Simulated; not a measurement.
Q: CuCl (zinc blende, space group No. 216) is relaxed with DFT-PBEsol with PAW potentials. What lattice parameters of the conventional cell result?

A: a = 5.290 Å.

Q: Is it a metal or does it have a gap at this level?

A: A gap of 0.55 eV, direct.

Measured, for comparison: gap (eV) 3.39 [0 K or low temperature; 2 K; as given in arXiv:1206.3780] against 0.55; HSE06 2.45; a (Å) 5.409 [0 K or low temperature; extrapolated to low temperature; as given in arXiv:1206.3780] against 5.290. The calculation is for a static lattice.

Space group F-43m (zinc blende). The cell was relaxed with PBEsol under the symmetry of its start. The run is not spin-polarised.

Potentials: the earlier of the program's two PAW sets. The files were generated under PBE; for other functionals the program regenerates the frozen cores, and for LDA and PBEsol the local potential too.
